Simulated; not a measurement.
In plane-wave PAW LDA, BeO in the wurtzite structure (P6_3mc) relaxes to a = 2.665 Å, c = 4.329 Å. Be has 4 nearest neighbours from 1.63 Å (tetrahedral); O has 4 nearest neighbours from 1.63 Å (tetrahedral). Its formation energy from the elements is -2.94 eV/atom, with no fitted shifts.

The Kohn–Sham gap is 7.94 eV (direct). The valence maximum lies at Γ and the conduction minimum at Γ. Electrons at the band edge weigh 0.58, 0.68, 0.68 mₑ (principal values). The hole mass is 0.39, 3.3, 3.3 mₑ (principal values).

An equation-of-state fit gives a bulk modulus of 232 GPa. The relaxed-ion elastic constants in GPa are C11 = 463, C12 = 134, C13 = 95.8, C33 = 506, C44 = 145. The elastic constants imply a Debye temperature near 1270 K. Perturbation theory gives ε∞ = 3.08 (xx = yy), 3.14 (zz). Letting the ions move raises it to ε0 = 6.57 (xx = yy), 7.31 (zz). Born charges are Be +1.79, O -1.79 e. The phonon dispersion is stable (no imaginary branch). Without the LO–TO term the highest mode at Γ lies at 26.82 THz.

Measured, for comparison: gap (eV) 11.29 [Γ/Γ; static lattice; as given in Anna Miglio, Véronique Brousseau-Couture, Emile Godbout et al., npj Computational Materials (2020), arXiv:2011.12765] against 7.94; ε∞ 2.95 [temperature not stated; as given in Jiangang He, Cesare Franchini, Journal of Physics Condensed Matter (2017), arXiv:1706.08159] against 3.10; K_Hill (GPa) 224 [temperature not stated; as given in Cormac Toher, Corey Oses, Jose J. Plata et al., Physical Review Materials (2017), arXiv:1611.05714] against 232. The calculation is for a static lattice.

Symmetry was held in the LDA relaxation. The references are the lowest solids computed at this level, not always the standard phases (solids in place of the gases).

Potentials: the earlier of the program's two PAW sets. The files were generated under PBE; for other functionals the program regenerates the frozen cores, and for LDA and PBEsol the local potential too.
